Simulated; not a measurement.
**Question.** MgS (rock salt, space group No. 225) is relaxed with PBE (plane waves, PAW). What lattice parameters of the conventional cell result?

**Answer.** a = 5.230 Å.

**Question.** Is it a metal or does it have a gap at this level?

**Answer.** A gap of 2.76 eV, indirect.

Measured, for comparison: a (Å) 5.188 [static lattice; 0 K; as given in Tamar Goldzak, Xiao Wang, Hong-Zhou Ye et al., The Journal of Chemical Physics (2022), arXiv:2208.04865] against 5.230. The calculation is for a static lattice.

Space group Fm-3m (rock salt). The cell was relaxed with PBE under the symmetry of its start; phonons on a q-mesh show no instability.

Potentials: the later of the program's two PAW sets.
